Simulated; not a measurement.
**P³⁺ in [Ne] 3s2: an all-electron calculation**

Wanted: eigenvalues, radial structure and energy terms of the phosphorus ion P3+.

Method: Dirac Kohn-Sham, PBE, spin-unpolarised, spherical densities, finite nucleus. Code: a radial shooting solver on a logarithmic mesh, Libxc functionals.

**1. What is computed**

| Quantity | Value |
| --- | --- |
| element | phosphorus (Z = 15) |
| charge | +3 |
| electrons | 12 |
| configuration | [Ne] 3s2 |
| nuclear rms radius | 3.1889 fm |

Outer shells as boxes (Hund's rule):

P³⁺
```
[Ne] core
3s [↑↓]
```

**2. Self-consistent calculation**

Input:

```text
Z 15
configuration [Ne] 3s2
relativity Dirac
functional pbe,pbe
spin unpolarised
j_filling energy
nucleus finite rms 3.1889 fm
c 137.035999084
```

Started as:

```
$ python run_ks.py task.json out
```

All runs below come from this command, one after another.

Q: Predict the outcome of this run.

**Answer**, as computed:

```
                        quantity                   value
                    total energy      -339.74840 hartree
exchange-correlation share of it                  6.49 %
                            −T/E                  1.0039
          highest occupied level       3s1/2, -45.611 eV
    most extended occupied level  3s1/2, <r> = 1.67 bohr
 radius at density 0.001 e/bohr³               3.08 bohr
    maxima of the radial density                       2
         ionisation energy, NIST        51.444 (exp.) eV
```

What this shows: The radial density shows 2 maxima for 3 occupied principal shells; where shells overlap, one shows as a shoulder or not at all. −T/E is 1.004: with relativity the kinetic term as defined here no longer equals −E. Minus the highest eigenvalue, 45.611 eV, is 89 % of the tabulated ionisation energy (51.444 eV); the potential of a semilocal functional falls off too fast, so its top eigenvalue is too shallow. 

**Sources of the measured values.**

From NIST: ionisation energy of P³⁺ 51.4439 eV.

Timing: the run behind this needed 0.05 s on one thread of Arm Neoverse V2. The host was shared with other jobs, which can slow a run.
